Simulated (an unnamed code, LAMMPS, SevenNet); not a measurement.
# Ladder of methods for the elastic constant C11 of rock-salt MgO

Reference value: 306 GPa (measured, temperature not stated, no zero-point or thermal correction, sources range from 298 to 306; as tabulated in Råsander and Moram (2015), arXiv:1505.02379).

| level (code) | value (GPa) | cell (Å³/atom) |
|---|---|---|
| ionic model pedone2006 (rigid ions, LAMMPS) | 295 | 9.53 |
| SevenNet-l3i5 (SevenNet) | 241 | 9.63 |
| LDA (unnamed code) | ___ | 9.00 |
| PBE (unnamed code) | 267 | 9.62 |
| PBEsol (unnamed code) | 293 | 9.36 |
| PBE-D3(BJ) (unnamed code) | ___ | 9.31 |
| r²SCAN (unnamed code) | ___ | 9.29 |
| HSE06 (unnamed code) | 306 | 9.27 |
| PBE0 (unnamed code) | 306 | 9.28 |

Problem. Complete the blanks.

Solution. 
- LDA (unnamed code), value (GPa): 325
- PBE-D3(BJ) (unnamed code), value (GPa): 302
- r²SCAN (unnamed code), value (GPa): 310

Differences against the reference: ionic model pedone2006 -3.6 %, SevenNet-l3i5 -21 %, LDA +6.2 %, PBE -12.7 %, PBEsol -4.2 %, PBE-D3(BJ) -1.3 %, r²SCAN +1.3 %, HSE06 0.0 %, PBE0 0.0 %.

Leaving aside ionic model pedone2006, which can be fitted to such values or carry a doubt: The reference's temperature isn't stated, so close values are not ranked against it.

The measured value isn't corrected to a static lattice, so vibrations enter the comparison. A static lattice is as a rule stiffer than a warm one, by over a tenth in soft solids.  PBE-D3(BJ): the dispersion coefficients are held fixed in the derivatives. Each level is taken at its own relaxed cell. Cutoffs differ between the levels. The unnamed code's density-functional and Hartree–Fock values are scalar-relativistic unless marked +SOC, with PAW data made under PBE.

Empirical potentials (ionic model pedone2006) are fitted to chosen data, which need not cover the solid at hand: agreement can be built in, and what lay outside the fit can be far off. Machine-learned potentials (SevenNet-l3i5) are trained on DFT data, which may include these solids.

Differences are worked out from the printed values.
